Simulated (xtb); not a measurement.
xtb input (GFN2-xTB):

```bash
xtb mol.xyz --gfn 2 --sp --chrg 0 --uhf 2
```
mol.xyz:
```
3

O      0.00702152     0.00134342     0.11666744
H     -0.04995842     0.75929218    -0.47415850
H     -0.00621371    -0.77003954    -0.45918106
```

Output:

```
-----------------------------------------------------------
     |                   =====================                   |
     |                           x T B                           |
     |                   =====================                   |
     |                         S. Grimme                         |
     |          Mulliken Center for Theoretical Chemistry        |
     |                    University of Bonn                     |
      -----------------------------------------------------------

   xtb is free software: you can redistribute it and/or modify it under
   the terms of the GNU Lesser General Public License as published by
   the Free Software Foundation, either version 3 of the License, or
   (at your option) any later version.

   xtb is distributed in the hope that it will be useful,
   but WITHOUT ANY WARRANTY; without even the implied warranty of
   MERCHANTABILITY or FITNESS FOR A PARTICULAR PURPOSE.  See the
   GNU Lesser General Public License for more details.

   Cite this work as:
   * C. Bannwarth, E. Caldeweyher, S. Ehlert, A. Hansen, P. Pracht,
     J. Seibert, S. Spicher, S. Grimme, WIREs Comput. Mol. Sci., 2020, 11,
     e01493. DOI: 10.1002/wcms.1493

   for GFN2-xTB:
   * C. Bannwarth, S. Ehlert and S. Grimme., J. Chem. Theory Comput., 2019,
     15, 1652-1671. DOI: 10.1021/acs.jctc.8b01176
   for GFN1-xTB:
   * S. Grimme, C. Bannwarth, P. Shushkov, J. Chem. Theory Comput., 2017,
     13, 1989-2009. DOI: 10.1021/acs.jctc.7b00118
   for GFN0-xTB:
   * P. Pracht, E. Caldeweyher, S. Ehlert, S. Grimme, ChemRxiv, 2019, preprint.
     DOI: 10.26434/chemrxiv.8326202.v1
   for GFN-FF:
   * S. Spicher and S. Grimme, Angew. Chem. Int. Ed., 2020, 59, 15665-15673.
     DOI: 10.1002/anie.202004239

   for ALPB and GBSA implicit solvation:
   * S. Ehlert, M. Stahn, S. Spicher, S. Grimme, J. Chem. Theory Comput.,
     2021, 17, 4250-4261. DOI: 10.1021/acs.jctc.1c00471

   for ddCOSMO and CPCM-X implicit solvation:
   * M. Stahn, S. Ehlert, S. Grimme, J. Phys. Chem. A,
     2023, XX, XXXX-XXXX. DOI: 10.1021/acs.jpca.3c04382

   for DFT-D4:
   * E. Caldeweyher, C. Bannwarth and S. Grimme, J. Chem. Phys., 2017,
     147, 034112. DOI: 10.1063/1.4993215
   * E. Caldeweyher, S. Ehlert, A. Hansen, H. Neugebauer, S. Spicher,
     C. Bannwarth and S. Grimme, J. Chem. Phys., 2019, 150, 154122.
     DOI: 10.1063/1.5090222
   * E. Caldeweyher, J.-M. Mewes, S. Ehlert and S. Grimme, Phys. Chem. Chem. Phys.
     2020, 22, 8499-8512. DOI: 10.1039/D0CP00502A

   for sTDA-xTB:
   * S. Grimme and C. Bannwarth, J. Chem. Phys., 2016, 145, 054103.
     DOI: 10.1063/1.4959605

   in the mass-spec context:
   * V. Asgeirsson, C. Bauer and S. Grimme, Chem. Sci., 2017, 8, 4879.
     DOI: 10.1039/c7sc00601b
   * J. Koopman and S. Grimme, ACS Omega 2019, 4, 12, 15120-15133.
     DOI: 10.1021/acsomega.9b02011

   for metadynamics refer to:
   * S. Grimme, J. Chem. Theory Comput., 2019, 155, 2847-2862
     DOI: 10.1021/acs.jctc.9b00143

   for SPH calculations refer to:
   * S. Spicher and S. Grimme, J. Chem. Theory Comput., 2021, 17, 1701-1714
     DOI: 10.1021/acs.jctc.0c01306

   for ONIOM refer to:
   * C. Plett, A. Katbashev, S. Ehlert, S. Grimme, M. Bursch,
     Phys. Chem. Chem. Phys., 2023, 25, 17860-17868. DOI: 10.1039/D3CP02178E

   for DIPRO refer to:
   * J. Kohn, N. Gildemeister, S. Grimme, D. Fazzi, A. Hansen,
     J. Chem. Phys., 2023, just accepted.

   for PTB refer to:
   * S. Grimme, M. Mueller, A. Hansen, J. Chem. Phys., 2023, 158, 124111.
     DOI: 10.1063/5.0137838

   with help from (in alphabetical order)
   P. Atkinson, C. Bannwarth, F. Bohle, G. Brandenburg, E. Caldeweyher
   M. Checinski, S. Dohm, S. Ehlert, S. Ehrlich, I. Gerasimov, C. Hölzer
   A. Katbashev, J. Kohn, J. Koopman, C. Lavigne, S. Lehtola, F. März, M. Müller,
   F. Musil, H. Neugebauer, J. Pisarek, C. Plett, P. Pracht, F. Pultar,
   J. Seibert, P. Shushkov, S. Spicher, M. Stahn, M. Steiner, T. Strunk,
   J. Stückrath, T. Rose, and J. Unsleber

   ID    Z sym.   atoms
    1    8 O      1
    2    1 H      2, 3

           -------------------------------------------------
          |                Calculation Setup                |
           -------------------------------------------------

           -------------------------------------------------
          |                 G F N 2 - x T B                 |
           -------------------------------------------------

        Reference                      10.1021/acs.jctc.8b01176
      * Hamiltonian:
        H0-scaling (s, p, d)           1.850000    2.230000    2.230000
        zeta-weighting                 0.500000
      * Dispersion:
        s8                             2.700000
        a1                             0.520000
        a2                             5.000000
        s9                             5.000000
      * Repulsion:
        kExp                           1.500000    1.000000
        rExp                           1.000000
      * Coulomb:
        alpha                          2.000000
        third order                    shell-resolved
        anisotropic                    true
        a3                             3.000000
        a5                             4.000000
        cn-shift                       1.200000
        cn-exp                         4.000000
        max-rad                        5.000000

          ...................................................
          :                      SETUP                      :
          :.................................................:
          :  # basis functions                   6          :
          :  # atomic orbitals                   6          :
          :  # shells                            4          :
          :  # electrons                         8          :
          :  max. iterations                   250          :
          :  Hamiltonian                  GFN2-xTB          :
          :  restarted?                      false          :
          :  GBSA solvation                  false          :
          :  PC potential                    false          :
          :  electronic temp.          300.0000000     K    :
          :  accuracy                    1.0000000          :
          :  -> integral cutoff          0.2500000E+02      :
          :  -> integral neglect         0.1000000E-07      :
          :  -> SCF convergence          0.1000000E-05 Eh   :
          :  -> wf. convergence          0.1000000E-03 e    :
          :  Broyden damping             0.4000000          :
          :  net charge                          0          :
          :  unpaired electrons                  2          :
          ...................................................

 iter      E             dE          RMSdq      gap      omega  full diag
   1     -4.5231803 -0.452318E+01  0.510E+00    4.46       0.0  T
   2     -4.5330437 -0.986346E-02  0.265E+00    4.42       1.0  T
   3     -4.5350664 -0.202267E-02  0.740E-01    4.40       1.0  T
   4     -4.5350645  0.190327E-05  0.101E-01    4.41       1.0  T
   5     -4.5350678 -0.335259E-05  0.591E-03    4.41       9.8  T
   6     -4.5350679 -0.530633E-08  0.254E-03    4.41      22.7  T
   7     -4.5350679 -0.244914E-08  0.353E-05    4.41    1637.5  T
   8     -4.5350679 -0.168754E-13  0.562E-07    4.41  100000.0  T

   *** convergence criteria satisfied after 8 iterations ***

         #    Occupation            Energy/Eh            Energy/eV
      -------------------------------------------------------------
         1        2.0000           -0.7580111             -20.6265
         2        2.0000           -0.6375004             -17.3473
         3        2.0000           -0.6000275             -16.3276
         4        1.0000           -0.5538807             -15.0719
         5        1.0000            0.0602111               1.6384 (HOMO)
         6                          0.2222884               6.0488 (LUMO)
      -------------------------------------------------------------
                  HL-Gap            0.1620773 Eh            4.4103 eV
             Fermi-level           -0.2178522 Eh           -5.9281 eV

 transition dipole moment (au) for excitation:           4           5
     X       Y       Z
  -0.0023  -0.0001   0.0001  total (au/Debye):    0.002   0.006
 dE (eV)             :   16.710
 oscillator strength :  0.30244E-05

 SCC (total)                   0 d,  0 h,  0 min,  0.001 sec
 SCC setup                      ...        0 min,  0.000 sec (  7.320%)
 Dispersion                     ...        0 min,  0.000 sec (  3.063%)
 classical contributions        ...        0 min,  0.000 sec (  1.078%)
 integral evaluation            ...        0 min,  0.000 sec ( 10.812%)
 iterations                     ...        0 min,  0.001 sec ( 59.612%)
 molecular gradient             ...        0 min,  0.000 sec (  7.387%)
 printout                       ...        0 min,  0.000 sec ( 10.009%)

         :::::::::::::::::::::::::::::::::::::::::::::::::::::
         ::                     SUMMARY                     ::
         :::::::::::::::::::::::::::::::::::::::::::::::::::::
         :: total energy              -4.501743017185 Eh    ::
         :: gradient norm              0.752564353864 Eh/a0 ::
         :: HOMO-LUMO gap              4.410348933772 eV    ::
         ::.................................................::
         :: SCC energy                -4.535067853520 Eh    ::
         :: -> isotropic ES            0.003023206883 Eh    ::
         :: -> anisotropic ES         -0.002362438073 Eh    ::
         :: -> anisotropic XC         -0.000989662041 Eh    ::
         :: -> dispersion             -0.000199940128 Eh    ::
         :: repulsion energy           0.033324836335 Eh    ::
         :: add. restraining           0.000000000000 Eh    ::
         :: total charge              -0.000000000000 e     ::
         :::::::::::::::::::::::::::::::::::::::::::::::::::::

           -------------------------------------------------
          |                Property Printout                |
           -------------------------------------------------

    * Orbital Energies and Occupations

         #    Occupation            Energy/Eh            Energy/eV
      -------------------------------------------------------------
         1        2.0000           -0.7580111             -20.6265
         2        2.0000           -0.6375004             -17.3473
         3        2.0000           -0.6000275             -16.3276
         4        1.0000           -0.5538807             -15.0719
         5        1.0000            0.0602111               1.6384 (HOMO)
         6                          0.2222884               6.0488 (LUMO)
      -------------------------------------------------------------
                  HL-Gap            0.1620773 Eh            4.4103 eV
             Fermi-level           -0.2178522 Eh           -5.9281 eV

     #   Z          covCN         q      C6AA      α(0)
     1   8 O        1.610    -0.182    17.097     5.581
     2   1 H        0.805     0.091     1.900     2.165
     3   1 H        0.805     0.091     1.900     2.165

 Mol. C6AA /au·bohr⁶  :         47.069616
 Mol. C8AA /au·bohr⁸  :        786.337943
 Mol. α(0) /au        :          9.910648

Wiberg/Mayer (AO) data.
largest (>0.10) Wiberg bond orders for each atom

 ---------------------------------------------------------------------------
     #   Z sym  total        # sym  WBO       # sym  WBO       # sym  WBO
 ---------------------------------------------------------------------------
     1   8 O    1.189 --     2 H    0.595     3 H    0.595
     2   1 H    0.860 --     1 O    0.595     3 H    0.266
     3   1 H    0.860 --     1 O    0.595     2 H    0.266
 ---------------------------------------------------------------------------
Note: The following floating-point exceptions are signalling: IEEE_UNDERFLOW_FLAG IEEE_DENORMAL
normal termination of xtb

Topologies differ in total number of bonds
Writing topology from bond orders to xtbtopo.mol

molecular dipole:
                 x           y           z       tot (Debye)
 q only:       -0.012      -0.002      -0.201
   full:       -0.015      -0.003      -0.254       0.648
molecular quadrupole (traceless):
                xx          xy          yy          xz          yz          zz
 q only:       -0.256      -0.016       0.314       0.012      -0.003      -0.058
  q+dip:        0.043       0.000       0.035      -0.007      -0.001      -0.078
   full:        0.383       0.009       0.068      -0.050      -0.007      -0.451

           -------------------------------------------------
          | TOTAL ENERGY               -4.501743017185 Eh   |
          | GRADIENT NORM               0.752564353864 Eh/α |
          | HOMO-LUMO GAP               4.410348933772 eV   |
           -------------------------------------------------

------------------------------------------------------------------------
------------------------------------------------------------------------
 total:
 SCF:
```
